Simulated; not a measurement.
# AlNH+ (quintet): correlated methods under varied settings

What do other methods and options give for AlNH+ (quintet) at this geometry, and how long do they take?

Computed with an electronic-structure code, Gaussian basis. Level: the settings change from run to run.

23 further runs of the same task are left out: 5 for a known fault of the program, 8 that didn't finish, 10 set aside as unsound or not needed.

## (1) The system

The geometry is a PBE0/def2-TZVP stationary point (not a proven minimum) of the parent state, kept for this charge and spin.

3 atoms, charge 1, spin multiplicity 5.

Atoms are counted from 1 here; the program's logs count them from 0.

Bond lengths: Al1–N2 1.909 Å, N2–H3 1.029 Å. Angles: Al1–N2–H3 108.4°.

## (2) CCSD on UHF/6-31G

File in.yaml:

```yaml
crystal:
  periodic: [false, false, false]
  atoms:
    - {symbol: Al, position_ang: [0.000000, -0.031887, 0.689947]}
    - {symbol: N, position_ang: [0.000000, 0.120874, -1.212902]}
    - {symbol: H, position_ang: [0.000000, -0.826124, -1.614269]}
basis:
  gaussian: {orbitals: 6-31G}
total_charge: 1
magnetization: {spin_polarized: true, initial_magnetization: 4}
correlation: {method: ccsd, electrons: valence}
scf: {lower_state_search: full}
output: {forces: true}
```

Run with:

```sh
> dft run in.yaml --threads 1 --pin off --events-out ev --progress --plain --max-ram 2393MiB
```

Log (excerpt; [...] marks lines left out):

```text
Functional definition: HF
  name "HF"
  cite "Fock, Z. Phys. 61, 126 (1930) doi:10.1007/BF01340294"
  parent pbe
[...]
302 factors; integrals over basis functions are off by at most 2.8e-4 eV
[...]
mean field -8067.55922101 eV, -296.4773329841 hartree, gradient 9.9e-6 eV, S^2 6.012981; 13 other end points of the search recorded, 0 dependent functions left out
determinant -8067.55922101 eV, -296.4773329841 hartree, with singles and doubles -8069.58015158 eV, -296.5516008128 hartree
determinant -8067.44205640 eV, -296.4730272639 hartree, with singles and doubles -8069.44388342 eV, -296.5465930502 hartree
determinant -8064.37874889 eV, -296.3604527894 hartree, with singles and doubles -8066.59805804 eV, -296.4420108965 hartree
determinant -8067.55922101 eV, -296.4773329841 hartree, with singles and doubles -8069.58026318 eV, -296.5516049140 hartree
determinant -8067.44205640 eV, -296.4730272639 hartree, with singles and doubles -8069.44396570 eV, -296.5465960739 hartree
6 core orbitals not correlated: weight in the atoms' cores, before any rotation towards them, 1.000 or more for the frozen orbitals, at most 0.000 for the correlated occupied ones
reference -8067.55922101 eV, -296.4773329841 hartree; 6, 2 occupied and 12, 16 virtual orbitals, 302 factors
second order -1.63553660 eV of doubles, -0.00000000 eV of singles
cycle   1  -2.02103801 eV  change    4.2e-6 eV  update   3.0e-6
[...]
cycle   7  -2.02103261 eV  change    4.8e-9 eV  update   3.8e-8
[...]
Total energy: -8069.58025362 eV, -296.5516045627 hartree
Atom 0 at     0.000000    -0.031887     0.689947 Å, force    -0.000000     0.811668     3.566306 eV/Å
Atom 1 at     0.000000     0.120874    -1.212902 Å, force    -0.000000    -0.966021    -1.425520 eV/Å
Atom 2 at     0.000000    -0.826124    -1.614269 Å, force     0.000000     0.154353    -2.140786 eV/Å
Dipole moment:    -0.000000    -0.271124    -0.270166 e Å
```

Run time: 3.2 s. Hardware: 1 thread of Intel Xeon at 2.50GHz, shared host.

From the report: ⟨S²⟩ of the determinant 6.013 (pure quintet: 6.00); correlation -2.0210 eV; T1 0.011; largest double amplitude 0.03.

## (3) CASSCF(6,5)/6-31G

Edit in.yaml of step 2 so:

```diff
@@ -9,5 +9,4 @@
 total_charge: 1
-magnetization: {spin_polarized: true, initial_magnetization: 4}
-correlation: {method: ccsd, electrons: valence}
-scf: {lower_state_search: full}
+magnetization: {spin_polarized: false, initial_magnetization: 4}
+correlation: {active_space: {window: {electrons: 6, orbitals: 5}}}
 output: {forces: true}
```

The command is unchanged.

Log (excerpt; [...] marks lines left out):

```text
Functional definition: HF
  name "HF"
  cite "Fock, Z. Phys. 61, 126 (1930) doi:10.1007/BF01340294"
  parent pbe
[...]
302 factors; integrals over basis functions are off by at most 2.8e-4 eV
[...]
mean field -8067.44526426 eV, -296.4731451507 hartree, gradient 1.6e-6 eV, S^2 6.000000; 6 other end points of the search recorded, 0 dependent functions left out
reference -8067.44526426 eV, -296.4731451507 hartree; 12, 8 occupied and 12, 16 virtual orbitals, 302 factors
state -8067.44526426 eV, -296.4731451507 hartree
[...]
Total energy: -8067.44526426 eV, -296.4731451507 hartree
Atom 0 at     0.000000    -0.031887     0.689947 Å, force    -0.000000     0.853600     3.347864 eV/Å
Atom 1 at     0.000000     0.120874    -1.212902 Å, force     0.000000    -1.985734    -1.572469 eV/Å
Atom 2 at     0.000000    -0.826124    -1.614269 Å, force    -0.000000     1.132133    -1.775394 eV/Å
Dipole moment:     0.000000    -0.288857    -0.245697 e Å
```

Wall time 2.5 s (1 thread of Intel Xeon at 2.50GHz, shared host).

From the report: 5 determinants; active occupations 2.00, 1.00, 1.00, 1.00, 1.00. With so small a space the active step adds no correlation: the energy is the mean field's.

## (4) CCSDT(Q)/6-31G

Edit in.yaml of step 3 so:

```diff
@@ -9,4 +9,4 @@
 total_charge: 1
-magnetization: {spin_polarized: false, initial_magnetization: 4}
-correlation: {active_space: {window: {electrons: 6, orbitals: 5}}}
-output: {forces: true}
+magnetization: {spin_polarized: true, initial_magnetization: 4}
+hamiltonian: {xc: {name: PBE0}}
+correlation: {method: ccsdt_q, electrons: outside_noble_gas}
```

Launched as before.

Log (excerpt; [...] marks lines left out):

```text
Functional definition: PBE0
  name "PBE0"
  cite "Adamo & Barone, J. Chem. Phys. 110, 6158 (1999) doi:10.1063/1.478522"
  cite "Perdew, Burke & Ernzerhof, Phys. Rev. Lett. 77, 3865 (1996) doi:10.1103/PhysRevLett.77.3865"
  parent pbe
[...]
514 factors; integrals over basis functions are off by at most 1.1e-7 eV
[...]
mean field -8082.15412178 eV, -297.0136856945 hartree, gradient 5.2e-6 eV, S^2 6.004064; 4 other end points of the search recorded, 0 dependent functions left out
6 core orbitals not correlated: weight in the atoms' cores, before any rotation towards them, 1.000 or more for the frozen orbitals, at most 0.000 for the correlated occupied ones
reference -8067.42020508 eV, -296.4722242430 hartree; 6, 2 occupied and 12, 16 virtual orbitals, 514 factors
second order -1.70859463 eV of doubles, -0.06594482 eV of singles
cycle   1  -2.00013289 eV  change   -2.3e-1 eV  update   3.8e-2
[...]
cycle  15  -2.14853346 eV  change    2.8e-7 eV  update   8.4e-7
perturbative correction -0.00237766 eV, -0.0000873776 hartree
Total energy: -8069.57111621 eV, -296.5512687688 hartree
```

It took 10 s on 1 thread of Intel Xeon at 2.50GHz, shared host.

From the report: ⟨S²⟩ of the determinant 6.004 (pure quintet: 6.00); correlation -2.1509 eV; T1 0.012; largest double amplitude 0.03. The orbitals are Kohn-Sham ones, so correlation energy and T1 don't compare with those on Hartree-Fock orbitals.

## (5) NEVPT2(6,7)/6-31G

Edit in.yaml of step 4 so:

```diff
@@ -9,4 +9,4 @@
 total_charge: 1
-magnetization: {spin_polarized: true, initial_magnetization: 4}
-hamiltonian: {xc: {name: PBE0}}
-correlation: {method: ccsdt_q, electrons: outside_noble_gas}
+magnetization: {spin_polarized: false, initial_magnetization: 4}
+correlation: {method: sc_nevpt2, electrons: all, active_space: {window: {electrons: 6, orbitals: 7}}}
+output: {forces: true}
```

The command is unchanged.

Log (excerpt; [...] marks lines left out):

```text
Functional definition: HF
  name "HF"
  cite "Fock, Z. Phys. 61, 126 (1930) doi:10.1007/BF01340294"
  parent pbe
[...]
302 factors; integrals over basis functions are off by at most 2.8e-4 eV
[...]
mean field -8067.44526426 eV, -296.4731451507 hartree, gradient 1.6e-6 eV, S^2 6.000000; 6 other end points of the search recorded, 0 dependent functions left out
reference -8067.44526426 eV, -296.4731451507 hartree; 12, 8 occupied and 12, 16 virtual orbitals, 302 factors
state -8068.21831281 eV, -296.5015541609 hartree
state -8068.21831281 eV, -296.5015541609 hartree; corrected -8069.40975598 eV, -296.5453388897 hartree
state -8068.02661778 eV, -296.4945094986 hartree
state -8068.02661778 eV, -296.4945094986 hartree; corrected -8069.34687373 eV, -296.5430280098 hartree
state -8068.21831281 eV, -296.5015541609 hartree; corrected -8069.40975598 eV, -296.5453388897 hartree
[...]
Total energy: -8069.40975598 eV, -296.5453388897 hartree
Atom 0 at     0.000000    -0.031887     0.689947 Å, force     0.000000     0.818610     3.479047 eV/Å
Atom 1 at     0.000000     0.120874    -1.212902 Å, force    -0.000000    -0.921830    -1.316715 eV/Å
Atom 2 at     0.000000    -0.826124    -1.614269 Å, force     0.000000     0.103221    -2.162331 eV/Å
Dipole moment:    -0.000000    -0.274585    -0.258213 e Å
```

Run time: 7 s. Hardware: 1 thread of Intel Xeon at 2.50GHz, shared host.

From the report: 72 determinants; active occupations 1.97, 1.00, 1.00, 1.00, 1.00, 0.03, 0.00.

## (6) MRCISD+Q(relaxed)(8,7)/6-31G

Edit in.yaml of step 5 so:

```diff
@@ -10,3 +10,2 @@
 magnetization: {spin_polarized: false, initial_magnetization: 4}
-correlation: {method: sc_nevpt2, electrons: all, active_space: {window: {electrons: 6, orbitals: 7}}}
-output: {forces: true}
+correlation: {method: fic_mrcisd_q_relaxed, electrons: outside_noble_gas, active_space: {window: {electrons: 8, orbitals: 7}}}
```

Launched as before.

Log (excerpt; [...] marks lines left out):

```text
Functional definition: HF
  name "HF"
  cite "Fock, Z. Phys. 61, 126 (1930) doi:10.1007/BF01340294"
  parent pbe
[...]
302 factors; integrals over basis functions are off by at most 2.8e-4 eV
[...]
mean field -8067.44526426 eV, -296.4731451507 hartree, gradient 1.6e-6 eV, S^2 6.000000; 6 other end points of the search recorded, 0 dependent functions left out
reference -8067.44526426 eV, -296.4731451507 hartree; 12, 8 occupied and 12, 16 virtual orbitals, 302 factors
state -8068.12217315 eV, -296.4980210938 hartree
contracted CI cycle   1: correlation 0.00000000 eV, 0.0000000000 hartree, residual 9.88e0 eV
contracted CI cycle   2: correlation -1.36094554 eV, -0.0500138262 hartree, residual 2.21e0 eV
contracted CI cycle   3: correlation -1.43393900 eV, -0.0526962863 hartree, residual 7.00e-1 eV
contracted CI cycle   4: correlation -1.44390621 eV, -0.0530625744 hartree, residual 2.66e-1 eV
contracted CI cycle   5: correlation -1.44544956 eV, -0.0531192915 hartree, residual 9.99e-2 eV
contracted CI cycle   6: correlation -1.44565813 eV, -0.0531269564 hartree, residual 4.89e-2 eV
contracted CI cycle   7: correlation -1.44572872 eV, -0.0531295505 hartree, residual 2.68e-2 eV
contracted CI cycle   8: correlation -1.44574693 eV, -0.0531302196 hartree, residual 1.29e-2 eV
contracted CI cycle   9: correlation -1.44575074 eV, -0.0531303596 hartree, residual 5.46e-3 eV
contracted CI cycle  10: correlation -1.44575139 eV, -0.0531303837 hartree, residual 2.32e-3 eV
contracted CI cycle  11: correlation -1.44575150 eV, -0.0531303877 hartree, residual 8.69e-4 eV
state -8068.12217315 eV, -296.4980210938 hartree; corrected -8069.60700417 eV, -296.5525876272 hartree
Total energy: -8069.60700417 eV, -296.5525876272 hartree
```

Wall time 4.2 s (1 thread of Intel Xeon at 2.50GHz, shared host).

From the report: 96 determinants; active occupations 2.00, 1.98, 1.00, 1.00, 1.00, 1.00, 0.03.

## (7) MRCISD+Q(4,6)/6-31G

Edit in.yaml of step 6 so:

```diff
@@ -10,2 +10,2 @@
 magnetization: {spin_polarized: false, initial_magnetization: 4}
-correlation: {method: fic_mrcisd_q_relaxed, electrons: outside_noble_gas, active_space: {window: {electrons: 8, orbitals: 7}}}
+correlation: {method: fic_mrcisd_q, electrons: all, active_space: {window: {electrons: 4, orbitals: 6}}}
```

Launched as before.

Log (excerpt; [...] marks lines left out):

```text
Functional definition: HF
  name "HF"
  cite "Fock, Z. Phys. 61, 126 (1930) doi:10.1007/BF01340294"
  parent pbe
[...]
302 factors; integrals over basis functions are off by at most 2.8e-4 eV
[...]
mean field -8067.44526426 eV, -296.4731451507 hartree, gradient 1.6e-6 eV, S^2 6.000000; 6 other end points of the search recorded, 0 dependent functions left out
reference -8067.44526426 eV, -296.4731451507 hartree; 12, 8 occupied and 12, 16 virtual orbitals, 302 factors
state -8067.55045777 eV, -296.4770109411 hartree
contracted CI cycle   1: correlation 0.00000000 eV, 0.0000000000 hartree, residual 1.29e1 eV
contracted CI cycle   2: correlation -1.97916147 eV, -0.0727328424 hartree, residual 2.33e0 eV
contracted CI cycle   3: correlation -2.08181703 eV, -0.0765053647 hartree, residual 6.59e-1 eV
contracted CI cycle   4: correlation -2.08933680 eV, -0.0767817113 hartree, residual 1.95e-1 eV
contracted CI cycle   5: correlation -2.09017750 eV, -0.0768126065 hartree, residual 7.29e-2 eV
contracted CI cycle   6: correlation -2.09030115 eV, -0.0768171503 hartree, residual 2.92e-2 eV
contracted CI cycle   7: correlation -2.09031913 eV, -0.0768178110 hartree, residual 1.17e-2 eV
contracted CI cycle   8: correlation -2.09032256 eV, -0.0768179370 hartree, residual 5.39e-3 eV
contracted CI cycle   9: correlation -2.09032327 eV, -0.0768179634 hartree, residual 2.49e-3 eV
contracted CI cycle  10: correlation -2.09032339 eV, -0.0768179676 hartree, residual 8.76e-4 eV
state -8067.55045777 eV, -296.4770109411 hartree; corrected -8069.72151543 eV, -296.5567958383 hartree
Total energy: -8069.72151543 eV, -296.5567958383 hartree
```

Wall time 4.4 s (1 thread of Intel Xeon at 2.50GHz, shared host).

From the report: 8 determinants; active occupations 1.00, 1.00, 1.00, 1.00, 0.00, 0.00.

## (8) MP2 on ROHF/6-31G

File in.yaml:

```yaml
crystal:
  periodic: [false, false, false]
  atoms:
    - {symbol: Al, position_ang: [0.000000, -0.031887, 0.689947]}
    - {symbol: N, position_ang: [0.000000, 0.120874, -1.212902]}
    - {symbol: H, position_ang: [0.000000, -0.826124, -1.614269]}
basis:
  gaussian: {orbitals: 6-31G, fitting: {mean_field: def2-universal-jkfit}}
total_charge: 1
magnetization: {spin_polarized: false, initial_magnetization: 4}
correlation: {method: mp2, electrons: all}
scf: {lower_state_search: off}
output: {forces: true}
```

The command is unchanged.

Log (excerpt; [...] marks lines left out):

```text
Functional definition: HF
  name "HF"
  cite "Fock, Z. Phys. 61, 126 (1930) doi:10.1007/BF01340294"
  parent pbe
[...]
223 factors; integrals over basis functions are off by at most 2.7e-2 eV
[...]
mean field -8067.44476399 eV, -296.4731267662 hartree, gradient 1.9e-6 eV, S^2 6.000000; 0 other end points of the search recorded, 0 dependent functions left out
reference -8067.44476399 eV, -296.4731267662 hartree; 12, 8 occupied and 12, 16 virtual orbitals, 223 factors
second order -1.77679928 eV of doubles, -0.05568337 eV of singles
[...]
Total energy: -8069.27724664 eV, -296.5404692615 hartree
Atom 0 at     0.000000    -0.031887     0.689947 Å, force     0.000000     0.821388     3.519338 eV/Å
Atom 1 at     0.000000     0.120874    -1.212902 Å, force     0.000000    -1.240914    -1.478984 eV/Å
Atom 2 at     0.000000    -0.826124    -1.614269 Å, force    -0.000000     0.419526    -2.040354 eV/Å
Dipole moment:     0.000000    -0.278155    -0.262900 e Å
Checks for a lower state left out: starts, cluster_reference, orbital_swaps, neighbouring_geometries, increment
```

Run time: 0.46 s. Hardware: 1 thread of Intel Xeon at 2.50GHz, shared host.

## (9) NEVPT2(4,7)/6-31G

File in.yaml:

```yaml
crystal:
  periodic: [false, false, false]
  atoms:
    - {symbol: Al, position_ang: [0.000000, -0.031887, 0.689947]}
    - {symbol: N, position_ang: [0.000000, 0.120874, -1.212902]}
    - {symbol: H, position_ang: [0.000000, -0.826124, -1.614269]}
basis:
  gaussian: {orbitals: 6-31G}
total_charge: 1
magnetization: {spin_polarized: false, initial_magnetization: 4}
correlation: {method: sc_nevpt2, electrons: all, active_space: {window: {electrons: 4, orbitals: 7}, states: [{multiplicity: 5, weights: [0.5, 1, 1]}]}}
```

Launched as before.

Log (excerpt; [...] marks lines left out):

```text
Functional definition: HF
  name "HF"
  cite "Fock, Z. Phys. 61, 126 (1930) doi:10.1007/BF01340294"
  parent pbe
[...]
514 factors; integrals over basis functions are off by at most 1.1e-7 eV
[...]
mean field -8067.44537581 eV, -296.4731492502 hartree, gradient 1.8e-6 eV, S^2 6.000000; 6 other end points of the search recorded, 0 dependent functions left out
reference -8067.44537581 eV, -296.4731492502 hartree; 12, 8 occupied and 12, 16 virtual orbitals, 514 factors
state -8067.43600450 eV, -296.4728048607 hartree
state -8067.30158387 eV, -296.4678649937 hartree
state -8064.22714611 eV, -296.3548814901 hartree
state -8067.43600450 eV, -296.4728048607 hartree; corrected -8069.27755091 eV, -296.5404804431 hartree
state -8067.30158387 eV, -296.4678649937 hartree; corrected -8069.13340346 eV, -296.5351831220 hartree
state -8064.22714611 eV, -296.3548814901 hartree; corrected -8066.20009075 eV, -296.4273858684 hartree
Total energy: -8067.98890787 eV, -296.4931236848 hartree
```

Wall time 3.4 s (1 thread of Intel Xeon at 2.50GHz, shared host).

From the report: 20 determinants; active occupations (of the averaged states) 1.00, 1.00, 1.00, 0.40, 0.40, 0.20, 0.00.

## (10) MP2 on ROHF/STO-3G

File in.yaml:

```yaml
crystal:
  periodic: [false, false, false]
  atoms:
    - {symbol: Al, position_ang: [0.000000, -0.031887, 0.689947]}
    - {symbol: N, position_ang: [0.000000, 0.120874, -1.212902]}
    - {symbol: H, position_ang: [0.000000, -0.826124, -1.614269]}
basis:
  gaussian: {orbitals: STO-3G}
total_charge: 1
magnetization: {spin_polarized: false, initial_magnetization: 4}
correlation: {method: mp2, electrons: outside_noble_gas}
output: {forces: true}
```

Launched as before.

Log (excerpt; [...] marks lines left out):

```text
Functional definition: HF
  name "HF"
  cite "Fock, Z. Phys. 61, 126 (1930) doi:10.1007/BF01340294"
  parent pbe
[...]
170 factors; integrals over basis functions are off by at most 2.4e-5 eV
[...]
mean field -7972.01150175 eV, -292.9660190659 hartree, gradient 2.9e-6 eV, S^2 6.000000; 6 other end points of the search recorded, 0 dependent functions left out
[...]
6 core orbitals not correlated: weight in the atoms' cores, before any rotation towards them, 1.000 or more for the frozen orbitals, at most 0.000 for the correlated occupied ones
reference -7972.01150175 eV, -292.9660190659 hartree; 6, 2 occupied and 3, 7 virtual orbitals, 170 factors
second order -0.56598558 eV of doubles, -0.04528460 eV of singles
[...]
Total energy: -7972.62277193 eV, -292.9884828306 hartree
Atom 0 at     0.000000    -0.031887     0.689947 Å, force    -0.000000     0.841685     2.330440 eV/Å
Atom 1 at     0.000000     0.120874    -1.212902 Å, force     0.000000     1.047711     0.537504 eV/Å
Atom 2 at     0.000000    -0.826124    -1.614269 Å, force    -0.000000    -1.889396    -2.867945 eV/Å
Dipole moment:     0.000000    -0.232777    -0.090972 e Å
```

It took 0.85 s on 1 thread of Intel Xeon at 2.50GHz, shared host.

## (11) All runs side by side

Where basis and cores are those of an earlier FCI/6-31G run (-8069.6087 eV), and the state is the same kind, the miss against it is given.

```
                                     level         correlated  functions  energy (eV)  from FCI (meV)    time
                         CCSD on UHF/6-31G            valence         24   -8069.5803            28.5   3.2 s
                         CASSCF(6,5)/6-31G                            24   -8067.4453          2163.5   2.5 s
         CCSDT(Q)/6-31G (on PBE0 orbitals)  outside noble gas         24   -8069.5711            37.6    10 s
                         NEVPT2(6,7)/6-31G                all         24   -8069.4098                     7 s
              MRCISD+Q(relaxed)(8,7)/6-31G  outside noble gas         24   -8069.6070             1.7   4.2 s
                       MRCISD+Q(4,6)/6-31G                all         24   -8069.7215                   4.4 s
                         MP2 on ROHF/6-31G                all         24   -8069.2772                  0.46 s
NEVPT2(4,7)/6-31G (mean of several states)                all         24   -8067.9889                   3.4 s
                        MP2 on ROHF/STO-3G  outside noble gas         15   -7972.6228                  0.85 s
```

## (12) Results

| quantity | value |
| --- | --- |
| runs | 9 |
| quickest | MP2 on ROHF/6-31G, 0.46 s |
| slowest | CCSDT(Q)/6-31G (on PBE0 orbitals), 10 s |

**Reading.** Total energies in different bases, with other cores or another treatment of relativity can't be set against each other. CCSDT(Q)/6-31G (on PBE0 orbitals) took 22 times as long as MP2 on ROHF/6-31G; the jobs differ in more than the method. Among the correlated runs with a miss given, it spans +2 to +38 meV. Hartree-Fock, CASSCF and CASCI lack dynamic correlation by design. Cores frozen from Kohn-Sham orbitals shift the total energy.
